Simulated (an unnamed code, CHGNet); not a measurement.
For tetradymite Bi2Te3, the machine-learned potential CHGNet 0.3.0 (trained on PBE and PBE+U data) gives:

- lattice parameter a: 4.427 Å
- lattice parameter c: 37.626 Å
- enthalpy of formation: -0.462 eV/atom

Task: What does r²SCAN (PAW; the unnamed code) give for the same quantities?

Result: 
- lattice constant a: 4.419 Å (drops by 0.2 %)
- lattice parameter c: 32.307 Å (shrinks by 14 %)
- formation enthalpy: -0.272 eV/atom (moves by +0.190 eV/atom)

For comparison: lattice constant a 4.386 Å (measured, temperature not stated, no zero-point or thermal correction; as tabulated in Luo et al. (2012), arXiv:1308.1523); lattice parameter c 30.497 Å (measured, temperature not stated, not corrected to a static lattice; as tabulated in Luo et al. (2012), arXiv:1308.1523); formation enthalpy -0.163 ± 0.004 eV/atom (measured, 298 K, copied from a table, unchecked, no zero-point or thermal correction; as tabulated in Wang et al. (2021), doi:10.1038/s41598-021-94550-5).

Changes are worked out from the printed values.

Unless a cell is named, each level is at its own relaxed cell (CHGNet 0.3.0 42.58, r²SCAN 36.42 Å³/atom). The exception is CHGNet's formation enthalpy, taken at a cell with a somewhat shorter c and almost the same energy: CHGNet's energy is very flat along c, so its c is only loosely fixed.

Levels without +SOC leave out spin–orbit coupling, which shifts energies and cells of such heavy elements.

Caveats: for a layered or molecular solid the relaxed cell lies over 5 % above the published volume, where the minimum can be shallow (r²SCAN); the cell comes from a level without a dispersion term, which matters for the spacing of layers, chains or molecules (r²SCAN); the cell has another shape than the first-principles one, perhaps another minimum in the same group (CHGNet 0.3.0); the cell moved over 20 % in volume from its start (CHGNet 0.3.0); the energies of CHGNet 0.3.0 can hold anion corrections fitted to measured formation enthalpies (CHGNet 0.3.0). The unnamed code's density-functional and Hartree–Fock values are scalar-relativistic unless marked +SOC, with PAW data made under PBE.
